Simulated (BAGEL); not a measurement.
**HF/6-31G(d) (density fitting with cc-pvqz-jkfit, spherical functions) run of C3H5Cl (SMILES C/C=C/Cl)**

What is the energy change on altering one bond length of C3H5Cl at HF/6-31G* (density fitting with cc-pvqz-jkfit, spherical functions)? 

The calculation is run with BAGEL 1.2.2.

1 further run of the same task is left out (it didn't finish).

**What was measured.**

NIST CCCBDB quotes, for the gas: dipole moment 1.97 D.

The runs below are set against these values where they give the same quantity.

## (1) The system as given

C3H5Cl has 9 atoms, charge 0, and is taken as a singlet. SMILES: `C/C=C/Cl`. The coordinates come from a PBE0-D4/def2-TZVP relaxation.

Bond lengths: C1–C2 1.489 Å, C2–C3 1.323 Å, C3–Cl4 1.723 Å, C1–H5 1.094 Å, C1–H6 1.091 Å, C1–H7 1.094 Å, C2–H8 1.086 Å, C3–H9 1.083 Å. Some angles: C1–C2–C3 123.3°, C2–C3–Cl4 123.4°, C1–C2–H8 117.8°, C3–C2–H8 118.8°, C2–C1–H5 110.9°, C2–C1–H6 111.7°, C2–C1–H7 110.9°, C2–C3–H9 123.5°, Cl4–C3–H9 113.2°, H5–C1–H6 108.2°.

## (2) The energy at HF/6-31G(d) (density fitting with cc-pvqz-jkfit, spherical functions)

Contents of calc.json:

```json
{ "bagel": [

{
  "title": "molecule",
  "basis": "6-31gs.json",
  "df_basis": "cc-pvqz-jkfit",
  "angstrom": true,
  "geometry": [
    { "atom": "C", "xyz": [    0.174030,    1.081720,   -0.481760 ] },
    { "atom": "C", "xyz": [    0.079560,   -0.394680,   -0.311190 ] },
    { "atom": "C", "xyz": [   -0.271700,   -0.974230,    0.824660 ] },
    { "atom": "Cl", "xyz": [   -0.380880,   -2.682470,    1.023190 ] },
    { "atom": "H", "xyz": [   -0.499480,    1.426620,   -1.272190 ] },
    { "atom": "H", "xyz": [   -0.080490,    1.611010,    0.438130 ] },
    { "atom": "H", "xyz": [    1.185800,    1.376040,   -0.776810 ] },
    { "atom": "H", "xyz": [    0.312930,   -1.019920,   -1.168380 ] },
    { "atom": "H", "xyz": [   -0.519780,   -0.424080,    1.724330 ] }
  ]
},
{ "title": "hf" },
{ "title": "print", "file": "orbitals.molden", "orbitals": true }

]}
```

The basis set 6-31G* is read from a file made from the Basis Set Exchange's data (not shown).

Started as:

```
$ BAGEL_NUM_THREADS=1 BAGEL calc.json > calc.out
```

Log:

```text
* using 1 threads per process

  ===============================================================
  ===============================================================

  *** Geometry ***

  { "atom" : "C", "xyz" : [      0.328869,      2.044155,     -0.910394 ] },
  { "atom" : "C", "xyz" : [      0.150347,     -0.745837,     -0.588064 ] },
  { "atom" : "C", "xyz" : [     -0.513439,     -1.841028,      1.558382 ] },
  { "atom" : "Cl", "xyz" : [     -0.719759,     -5.069134,      1.933549 ] },
  { "atom" : "H", "xyz" : [     -0.943880,      2.695921,     -2.404091 ] },
  { "atom" : "H", "xyz" : [     -0.152104,      3.044368,      0.827946 ] },
  { "atom" : "H", "xyz" : [      2.240837,      2.600339,     -1.467958 ] },
  { "atom" : "H", "xyz" : [      0.591352,     -1.927369,     -2.207918 ] },
  { "atom" : "H", "xyz" : [     -0.982242,     -0.801395,      3.258511 ] },

  Number of auxiliary basis functions:      721

  Since a DF basis is specified, we compute 2- and 3-index integrals:
    o Being stored without compression. Storage requirement is 0.028 GB

  Number of basis functions:       70
  Number of electrons      :       40

    * METHOD: MOLECULE                             0.44

  *** RHF ***

  === Nuclear Repulsion ===
   142.3315447069

      * DIIS with orbital gradients will be used.

  === RHF iteration (6-31gs.json) ===
      0       -575.89081831          0.01353377           0.06
      1       -575.96103046          0.00477798           0.06
      2       -575.96897454          0.00193838           0.06
      3       -575.97049244          0.00038490           0.06
      4       -575.97056280          0.00009813           0.06
      5       -575.97057267          0.00003418           0.06
      6       -575.97057374          0.00001138           0.07
      7       -575.97057386          0.00000355           0.06
      8       -575.97057387          0.00000116           0.07
      9       -575.97057387          0.00000060           0.06
     10       -575.97057387          0.00000020           0.06
     11       -575.97057387          0.00000008           0.06
     12       -575.97057387          0.00000003           0.06
     13       -575.97057387          0.00000001           0.06
    * SCF iteration converged.

    * Permanent dipole moment:
           (   -0.096179,    -0.819949,     0.243738) a.u.

    * METHOD: HF                                   1.00

    * METHOD: PRINT                                0.01

  ===============================================================
```

Wall time 1.6 s (1 thread of Arm Neoverse V2, shared host).

## (3) The distorted shape

Contents of calc.json:

```json
{ "bagel" : [

{
  "title" : "molecule",
  "basis" : "6-31gs.json",
  "df_basis" : "cc-pvqz-jkfit",
  "angstrom" : true,
  "geometry" : [
    { "atom" : "C", "xyz" : [       0.595531,       1.777162,      -1.844744 ] },
    { "atom" : "C", "xyz" : [       0.501061,       0.300762,      -1.674174 ] },
    { "atom" : "C", "xyz" : [      -0.271700,      -0.974230,       0.824660 ] },
    { "atom" : "Cl", "xyz" : [      -0.380880,      -2.682470,       1.023190 ] },
    { "atom" : "H", "xyz" : [      -0.077979,       2.122062,      -2.635174 ] },
    { "atom" : "H", "xyz" : [       0.341011,       2.306452,      -0.924854 ] },
    { "atom" : "H", "xyz" : [       1.607301,       2.071482,      -2.139794 ] },
    { "atom" : "H", "xyz" : [       0.734431,      -0.324478,      -2.531364 ] },
    { "atom" : "H", "xyz" : [      -0.519780,      -0.424080,       1.724330 ] }
  ]
},

{
  "title" : "hf"
},

{
  "title" : "print",
  "file" : "orbitals.molden",
  "orbitals" : true
}

]}
```

The basis set 6-31G* is read from a file made from the Basis Set Exchange's data (not shown).

Started as:

```
$ BAGEL_NUM_THREADS=1 BAGEL calc.json > calc.out
```

Log:

```text
* using 1 threads per process

  ===============================================================
  ===============================================================

  *** Geometry ***

  { "atom" : "C", "xyz" : [      1.125390,      3.358349,     -3.486061 ] },
  { "atom" : "C", "xyz" : [      0.946868,      0.568358,     -3.163730 ] },
  { "atom" : "C", "xyz" : [     -0.513439,     -1.841028,      1.558382 ] },
  { "atom" : "Cl", "xyz" : [     -0.719759,     -5.069134,      1.933549 ] },
  { "atom" : "H", "xyz" : [     -0.147359,      4.010116,     -4.979757 ] },
  { "atom" : "H", "xyz" : [      0.644417,      4.358563,     -1.747721 ] },
  { "atom" : "H", "xyz" : [      3.037359,      3.914534,     -4.043625 ] },
  { "atom" : "H", "xyz" : [      1.387873,     -0.613175,     -4.783585 ] },
  { "atom" : "H", "xyz" : [     -0.982242,     -0.801395,      3.258511 ] },

  Number of auxiliary basis functions:      721

  Since a DF basis is specified, we compute 2- and 3-index integrals:
    o Being stored without compression. Storage requirement is 0.028 GB

  Number of basis functions:       70
  Number of electrons      :       40

    * METHOD: MOLECULE                             0.46

  *** RHF ***

  === Nuclear Repulsion ===
   116.2065990733

      * DIIS with orbital gradients will be used.

  === RHF iteration (6-31gs.json) ===
      0       -575.60267169          0.01238681           0.07
      1       -575.67105230          0.00397390           0.07
      2       -575.67989528          0.00151324           0.07
      3       -575.68185593          0.00043171           0.07
      4       -575.68211721          0.00017103           0.07
      5       -575.68217374          0.00006184           0.07
      6       -575.68218173          0.00002130           0.07
      7       -575.68218266          0.00000784           0.08
      8       -575.68218275          0.00000188           0.08
      9       -575.68218275          0.00000061           0.07
     10       -575.68218275          0.00000020           0.07
     11       -575.68218275          0.00000008           0.07
     12       -575.68218275          0.00000004           0.07
     13       -575.68218275          0.00000002           0.07
     14       -575.68218275          0.00000001           0.07
     15       -575.68218275          0.00000001           0.07
    * SCF iteration converged.

    * Permanent dipole moment:
           (   -0.045396,    -0.669805,     0.085940) a.u.

    * METHOD: HF                                   1.30

    * METHOD: PRINT                                0.01

  ===============================================================
```

Wall time 1.9 s (1 thread of Arm Neoverse V2, shared host).

## (4) Results

At HF/6-31G* (density fitting with cc-pvqz-jkfit, spherical functions):

```
                                                         quantity          value
                                        first shape: total energy  -575.97057 Eh
                                       first shape: dipole moment         2.19 D
                                         first shape: HOMO energy       -9.60 eV
                                         first shape: LUMO energy        4.58 eV
                                       first shape: HOMO–LUMO gap       14.18 eV
                                    distorted shape: total energy  -575.68218 Eh
                                   distorted shape: dipole moment         1.72 D
                                     distorted shape: HOMO energy       -7.66 eV
                                     distorted shape: LUMO energy        2.09 eV
                                   distorted shape: HOMO–LUMO gap        9.75 eV
energy change with the C2–C3 bond stretched from 1.323 to 2.910 Å       7.848 eV
```

One bond (distorted shape) is far stretched, which a spin-restricted single reference describes badly; a broken-symmetry solution may lie lower. With the C2–C3 bond stretched from 1.323 to 2.910 Å the energy rises by 7.85 eV (181 kcal/mol). The first shape isn't relaxed at this level, so the change isn't measured from a minimum. A restricted reference can't describe the breaking bond well at this length. The measured dipole moment is 1.97 D (NIST CCCBDB); the computed value is 0.22 D (11 %) too high.
